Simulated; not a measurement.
# Al, first-principles data

Al (fcc (Cu type), Fm-3m), a = b = c = 3.984 Å, α = β = γ = 90.00°; the cell used has 1 atom.

Space group Fm-3m (No. 225), fcc (Cu type); conventional cell a = b = c = 3.984 Å, α = β = γ = 90.00°.

Method: LDA (plane waves, PAW). Structure relaxed to zero pressure with the same functional. Other levels are named where they apply.

### Cell and energy

```yaml
volume_per_atom: 15.80 Å³
density: 2.84 g/cm³
```

### Electronic structure

```yaml
electronic_character: metallic (no gap)
Density of states at the Fermi level: 0.38 states/eV per atom (mean over ±0.08 eV)
```

### Mechanics

```yaml
Bulk modulus (Birch–Murnaghan fit): 83.0 GPa
Pressure derivative B′: 4.5
Elastic constants (relaxed ions, GPa): C11 = 122, C12 = 65.1, C44 = 35.9
mechanical_stability: stable (all eigenvalues of C positive)
hill_bulk_and_shear_moduli: 83.9 and 32.6 GPa
Young's modulus: 86.6 GPa
Poisson's ratio: 0.33
debye_temperature_from_the_elastic_constants: 451 K
```

Measured values beside these (the calculation is for a static lattice, so differences also hold thermal and zero-point effects unless the basis says static lattice):

```tsv
quantity	measured	LDA	basis and source
a (Å)	4.018	3.984	static lattice; 0 K; static lattice: zero-point anharmonic expansion removed; as given in Daniel Mejia-Rodriguez, S. B. Trickey, Physical review. B. (2018), arXiv:1807.09216
B₀ (GPa)	80.8	83.0	static lattice; 0 K; corrected for temperature and zero-point phonon effects; as given in H. Levämäki, M. P. J. Punkkinen, K. Kokko et al., Physical Review B (2014), arXiv:1402.3671
C11 (GPa)	114	122	0 K or low temperature; 0 K; low-temperature values given for 0 K; zero-point effects included; as given in Changle Li, Song Lu, Levente Vitos, Scripta Materialia (2021), arXiv:2102.01972
C12 (GPa)	61.9	65.1	0 K or low temperature; 0 K; low-temperature values given for 0 K; zero-point effects included; as given in Changle Li, Song Lu, Levente Vitos, Scripta Materialia (2021), arXiv:2102.01972
C44 (GPa)	31.6	35.9	0 K or low temperature; 0 K; low-temperature values given for 0 K; zero-point effects included; as given in Changle Li, Song Lu, Levente Vitos, Scripta Materialia (2021), arXiv:2102.01972
```

Symmetry was held in the LDA relaxation. As this level gives no gap, shear constants depend on the k-mesh and smearing (Fermi–Dirac, 0.1 eV here).

Potentials: the later of the program's two PAW sets.
